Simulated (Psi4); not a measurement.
# C2H2O (ethenone): a chain of runs

We compute a geometry optimisation (M06-2X/6-31G*), then vibrational wavenumbers, then a single-point energy (MP2-F12/cc-pVDZ-F12) of C2H2O (ethenone). 

The results are computed with Psi4 1.11.

**What was measured.**

NIST CCCBDB quotes, for the gas: dipole moment 1.42 D.

The runs below are set against these values where they give the same quantity.

### 1 Starting point

C2H2O: 5 atoms, total charge 0, spin state singlet. SMILES: `C=C=O`. The shape is that of a PBE0-D4/def2-TZVP optimisation. The run starts from this shape.

Bond lengths: C1–C2 1.307 Å, C2–O3 1.156 Å, C1–H4 1.080 Å, C1–H5 1.080 Å. Angles: C1–C2–O3 180.0°, C2–C1–H4 119.5°, C2–C1–H5 119.5°, H4–C1–H5 121.1°.

### 2 A geometry optimisation at M06-2X/6-31G(d) (density fitting, Cartesian functions) (run 1)

calc.inp reads:

```
memory 1600 MB

molecule {
  0 1
  C     -0.361800     0.279000    -0.270700
  C      0.535300    -0.429800     0.362500
  O      1.329000    -1.057000     0.922700
  H     -1.204100    -0.217300    -0.729100
  H     -0.248500     1.351400    -0.326800
}

set {
  basis        6-31G*
  geom_maxiter 60
}

optimize("m06-2x")
print_variables()
```

Run with:

```
$ psi4 -i calc.inp -o calc.out -n 1
```

calc.out:

```text
[...]
  Running in c1 symmetry.
[...]
  Nuclear repulsion =   58.789494011643441
[...]
  Multiplicity = 1
[...]
  Nalpha       = 11
  Nbeta        = 11
[...]
    Number of basis functions: 49
[...]
   @DF-RKS iter   1:  -152.41756279794183   -4.21645e-01   1.02174e-02 DIIS/ADIIS
[...]
   @DF-RKS iter   8:  -152.52946422013781   -1.70530e-13   2.41738e-09 DIIS
[...]
    Orbital Energies [Eh]
    ---------------------
    Doubly Occupied:
       1A    -19.708826     2A    -10.676555     3A    -10.552793
       4A     -1.238589     5A     -0.866681     6A     -0.622482
       7A     -0.558399     8A     -0.557002     9A     -0.529962
      10A     -0.469705    11A     -0.295428
[...]
  @DF-RKS Final Energy:  -152.52946422013781
   => Energetics <=
    Nuclear Repulsion Energy =             58.4887565934904003
    One-Electron Energy =                -321.8942715322176014
    Two-Electron Energy =                 120.5322729837566129
    DFT Exchange-Correlation Energy =      -9.6562222651671981
    Empirical Dispersion Energy =           0.0000000000000000
    VV10 Nonlocal Energy =                  0.0000000000000000
    Total Energy =                       -152.5294642201377826
[...]
 Multipole Moments:
 ------------------------------------------------------------------------------------
     Multipole            Electronic (a.u.)      Nuclear  (a.u.)        Total (a.u.)
 ------------------------------------------------------------------------------------
 L = 1.  Multiply by 2.5417464519 to convert [e a0] to [Debye]
 Dipole X            :          1.9365317           -2.3435318           -0.4070001
 Dipole Y            :         -1.5301854            1.8517802            0.3215948
 Dipole Z            :          1.3668294           -1.6540759           -0.2872464
 Magnitude           :                                                    0.5929442
[...]
  -Total Gradient:
     Atom            X                  Y                   Z
    ------   -----------------  -----------------  -----------------
       1       -0.000002081633     0.000000183107    -0.000002569494
       2        0.000115414577    -0.000089747621     0.000081499886
       3       -0.000065639963     0.000051418486    -0.000046180768
       4       -0.000012723965     0.000049939163    -0.000013174778
       5       -0.000045026094    -0.000003863628    -0.000026682789
[...]
    Final optimized geometry and variables:
    Molecular point group: c1
    Full point group: C1
    Geometry (in Angstrom), charge = 0, multiplicity = 1:
    C           -0.887387590031     0.701184799773    -0.626338864246
    C            0.013938537507    -0.011012697848     0.009838967521
    O            0.813070837286    -0.642462772916     0.573880822969
    H           -1.730154682813     0.204376051082    -1.084969236671
    H           -0.773861303154     1.774213398640    -0.682377224798
  Variable Map:
  ----------------------------------------------------------------------------
  "CURRENT ENERGY"              =>    -152.529464220138
  "CURRENT REFERENCE ENERGY"    =>    -152.529464220138
  "DD SOLVATION ENERGY"         =>       0.000000000000
[...]
```

Standard output:

```text
Optimizer: Optimization complete!
```

Wall time 18 s (1 thread of Intel Xeon Platinum 8375C at 2.90GHz (Ice Lake), shared host); peak memory 0.6 GiB.

Step by step:

```
step  energy from the first frame kept (eV)  largest force (eV/Å)
   0                                 0.0000                0.9167
   1                                -0.0049                0.1303
   2                                -0.0050                0.0086
```

After the run. Bond lengths: C1–C2 1.313 Å, C2–O3 1.164 Å, C1–H4 1.080 Å, C1–H5 1.080 Å. Angles: C1–C2–O3 180.0°, C2–C1–H4 119.4°, C2–C1–H5 119.4°, H4–C1–H5 121.1°.

### 3 Vibrational wavenumbers at M06-2X/6-31G(d) (density fitting, Cartesian functions) (run 2)

calc.py reads:

```python
import psi4

psi4.set_memory('1600 MB')
psi4.set_num_threads(1)
psi4.core.set_output_file('output.dat', False)

geom = psi4.geometry("""
0 1
C     -0.69292289     0.53456384    -0.51805519
C      1.01033640    -0.81129344     0.68414700
O      2.52047891    -2.00456100     1.75003190
H     -2.28552170    -0.40426722    -1.38474028
H     -0.47838795     2.56229477    -0.62395166
units bohr
""")

psi4.set_options({
    't': 400.0,
    'rotational_symmetry_number': 2,
})

e_tot, wfn = psi4.frequencies("m06-2x/6-31G*", molecule=geom, return_wfn=True)
print(f'm06-2x/6-31G* energy: {e_tot:.10f} Eh')
print('wavenumbers / cm^-1:', wfn.frequencies().np.round(1))
```

Run with:

```
$ python calc.py
```

output.dat, cut to the lines that bear on the results:

```text
[...]
  Running in c1 symmetry.
[...]
  Nuclear repulsion =   58.488749917745722
[...]
  Multiplicity = 1
[...]
  Nalpha       = 11
  Nbeta        = 11
[...]
    Number of basis functions: 49
[...]
   @DF-RKS iter   1:  -152.41795405511277   -4.45618e-01   1.02118e-02 DIIS/ADIIS
[...]
   @DF-RKS iter  11:  -152.52946368614761   -8.52651e-13   2.01346e-09 DIIS
[...]
  @DF-RKS Final Energy:  -152.52946368614761
   => Energetics <=
    Nuclear Repulsion Energy =             58.4911199878266856
    One-Electron Energy =                -321.8985586779596133
    Two-Electron Energy =                 120.5343079536000914
    DFT Exchange-Correlation Energy =      -9.6563329496147361
    Empirical Dispersion Energy =           0.0000000000000000
    VV10 Nonlocal Energy =                  0.0000000000000000
    Total Energy =                       -152.5294636861476079
[...]
 Multipole Moments:
[...]
  -Total Gradient:
     Atom            X                  Y                   Z
    ------   -----------------  -----------------  -----------------
       1       -0.000381952133    -0.000277352125    -0.000202117707
       2        0.000065995139    -0.000166668779     0.000060439133
       3       -0.000053011628     0.000059401565    -0.000039427180
       4        0.000453298705     0.000311257641     0.000240932724
       5       -0.000093026575     0.000082188263    -0.000066208928
[...]
  ==> Harmonic Vibrational Analysis <==
[...]
  Freq [cm^-1]                 433.6223            567.3571            619.0401
[...]
  IR activ [km/mol]             3.0935             45.9348             115.3897
[...]
  Freq [cm^-1]                1001.0801           1197.1793           1441.3147
[...]
  IR activ [km/mol]             9.2456              8.3147             14.5085
[...]
  Freq [cm^-1]                2289.9306           3249.4027           3348.0361
[...]
  IR activ [km/mol]            604.5372            32.9444              9.9575
[...]
  Total E_0, Enthalpy at 0 [K]                                                         -152.49723507 [Eh]
[...]
  Total H, Enthalpy at  400.00 [K]                                                     -152.49067264 [Eh]
[...]
  Total G, Gibbs energy at  400.00 [K]                                                 -152.52984579 [Eh]
[...]
```

On the terminal:

```text
Warning: used thermodynamics relations inappropriate for low-frequency modes: ['433.6223' '567.3571' '619.0401']
m06-2x/6-31G* energy: -152.5294642202 Eh
wavenumbers / cm^-1: [ 433.6  567.4  619.  1001.1 1197.2 1441.3 2289.9 3249.4 3348. ]
```

It took 2.3 min on 1 thread of Intel Xeon Platinum 8375C at 2.90GHz (Ice Lake), shared host; peak memory 0.58 GiB.

### 4 The energy at MP2-F12/cc-pVDZ-F12 (density fitting, density fitting for correlation) (run 3)

calc.inp reads:

```
memory 1600 mb

molecule system {
  0 1
  C     -0.366679     0.282879    -0.274143
  C      0.534647    -0.429318     0.362035
  O      1.333780    -1.060768     0.926077
  H     -1.209446    -0.213929    -0.732773
  H     -0.253152     1.355908    -0.330181
  units angstrom
}

set basis cc-pVDZ-F12
set freeze_core true

E, wfn = energy("mp2-f12", return_wfn=True)
```

Run with:

```
$ psi4 -n 1 calc.inp calc.out
```

calc.out:

```text
[...]
  Running in c1 symmetry.
[...]
  Nuclear repulsion =   58.488749907646287
[...]
  Multiplicity = 1
[...]
  Nalpha       = 11
  Nbeta        = 11
[...]
    Number of basis functions: 108
[...]
   @DF-RHF iter   1:  -151.69609824158692   -8.24223e-01   3.94173e-03 DIIS/ADIIS
[...]
   @DF-RHF iter  12:  -151.77906497853274   -1.16245e-11   3.98841e-09 DIIS
[...]
    Orbital Energies [Eh]
    ---------------------
    Doubly Occupied:
       1A    -20.631648     2A    -11.387826     3A    -11.243306
       4A     -1.475802     5A     -1.055796     6A     -0.761417
       7A     -0.683060     8A     -0.657088     9A     -0.642998
      10A     -0.562823    11A     -0.367488
[...]
  @DF-RHF Final Energy:  -151.77906497853274
   => Energetics <=
    Nuclear Repulsion Energy =             58.4887499076462873
    One-Electron Energy =                -321.5971268772799476
    Two-Electron Energy =                 111.3293119911008944
    Total Energy =                       -151.7790649785327446
[...]
 Multipole Moments:
 ------------------------------------------------------------------------------------
     Multipole            Electronic (a.u.)      Nuclear  (a.u.)        Total (a.u.)
 ------------------------------------------------------------------------------------
 L = 1.  Multiply by 2.5417464519 to convert [e a0] to [Debye]
 Dipole X            :          1.8531226           -2.3435314           -0.4904088
 Dipole Y            :         -1.4642797            1.8517805            0.3875009
 Dipole Z            :          1.3079570           -1.6540755           -0.3461185
 Magnitude           :                                                    0.7144619
[...]
```

It took 38 s on 1 thread of Intel Xeon Platinum 8375C at 2.90GHz (Ice Lake), shared host; peak memory 2.3 GiB.

### 5 Summary of results

| quantity | value |
| --- | --- |
| run 1, M06-2X/6-31G*: total energy at the end | -152.52946 Eh |
| run 1, M06-2X/6-31G*: dipole moment | 1.51 D |
| run 1, M06-2X/6-31G*: HOMO energy | -8.04 eV |
| run 1, M06-2X/6-31G*: LUMO energy | 0.44 eV |
| run 1, M06-2X/6-31G*: HOMO–LUMO gap | 8.48 eV |
| run 2, M06-2X/6-31G*: lowest harmonic wavenumber | 434 cm⁻¹ |
| run 2, M06-2X/6-31G*: highest harmonic wavenumber | 3348 cm⁻¹ |
| run 2, M06-2X/6-31G*: zero-point energy | 84.6 kJ/mol |
| run 2, M06-2X/6-31G*: ideal-gas entropy at 400 K (symmetry number 2 as used) | 61.5 cal/(mol K) |
| run 3, MP2-F12/cc-pVDZ-F12: total energy | -152.39131 Eh |
| run 3, MP2-F12/cc-pVDZ-F12: HOMO energy (Hartree–Fock orbitals) | -10.00 eV |
| run 3, MP2-F12/cc-pVDZ-F12: LUMO energy (Hartree–Fock orbitals) | 1.38 eV |
| run 3, MP2-F12/cc-pVDZ-F12: HOMO–LUMO gap (Hartree–Fock orbitals) | 11.38 eV |
| run 3, MP2-F12/cc-pVDZ-F12: correlation energy (3 core orbitals frozen) | -602.7 mEh |

The optimisation (run 1, M06-2X/6-31G*) took 3 steps and changed the energy by -0.005 eV. All 9 modes (run 2, M06-2X/6-31G*) are real, so the shape is a minimum at this level. At M06-2X/6-31G*: Experiment gives 1.42 D for the dipole moment (NIST CCCBDB), so the computed value is 0.09 D (6 %) too high.
